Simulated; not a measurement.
According to plane-wave PAW PBE, K in the bcc (W type) structure (Im-3m) relaxes to a = 5.281 Å.

Electronic character: metallic (no gap).

Measured, for comparison: a (Å) 5.212 [static lattice; 0 K; as given in Gábor I. Csonka, John P. Perdew, Adrienn Ruzsinszky et al., Physical Review B (2009), arXiv:0903.4037] against 5.281. The calculation is for a static lattice.

The PBE relaxation kept the symmetry of its start.

Potentials: the later of the program's two PAW sets.
